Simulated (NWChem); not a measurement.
**SO2F2 (sulfuryl fluoride): PBE0/def2-SVP**

Aim: magnetic shielding of SO2F2 (sulfuryl fluoride). 

The calculation is run with NWChem 7.3.0.

3 further runs of the same task are left out: 3 set aside as unsound or not needed.

## 1. The structure to begin with

SO2F2 has 5 atoms, charge 0, and is taken as a singlet. As SMILES, `O=S(=O)(F)F`. The coordinates come from a PBE0-D4/def2-TZVP relaxation.

Bond lengths: O1–S2 1.404 Å, S2–O3 1.404 Å, S2–F4 1.539 Å, S2–F5 1.539 Å. Angles: O1–S2–O3 124.9°, O1–S2–F4 108.1°, O1–S2–F5 108.1°, O3–S2–F4 108.1°, O3–S2–F5 108.1°, F4–S2–F5 95.6°.

## 2. NMR shieldings at PBE0/def2-SVP

File geom.nw:

```
start geom
memory total 2200 mb

geometry units angstrom noautosym nocenter noautoz
   O       -0.388200      -0.151100       1.421700
   S        0.070900      -0.096900       0.095900
   O        1.129600      -0.862200      -0.418700
   F       -1.140900      -0.267600      -0.837400
   F        0.328600       1.377800      -0.261400
end

basis spherical bse
   O library def2-SVP
   S library def2-SVP
   F library def2-SVP
end

dft
   xc pbe0
   grid lebedev 150 18
   convergence energy 1e-08
   maxiter 100
   mulliken
   noprint "final vectors analysis"
end

property
   shielding
end

task dft property
```

Launch:

```console
nwchem geom.nw > geom.out
```

What values should one expect? Wanted: total energy; dipole moment; isotropic shielding of O1; isotropic shielding of S2; isotropic shielding of F4.

**Answer.** As computed:

Level: PBE0/def2-SVP.

```
                 quantity          value
             total energy  -747.36199 Eh
            dipole moment         1.04 D
isotropic shielding of O1      135.9 ppm
isotropic shielding of S2      282.2 ppm
isotropic shielding of F4      166.7 ppm
```

In words: Mulliken charges run from -0.38 on O1 to +1.27 on S2; they depend strongly on the basis. The measured dipole moment is 1.12 D (NIST CCCBDB); the computed value is 0.08 D (7 %) too low.

**Sources of the measured values.**

From NIST CCCBDB, for the gas: dipole moment 1.12 D.

Cost: the NWChem run behind this (5 atoms in its input) took 35 s of wall time on one thread of Intel Xeon 6975P-C (Granite Rapids). The host was shared, so the time is rough.
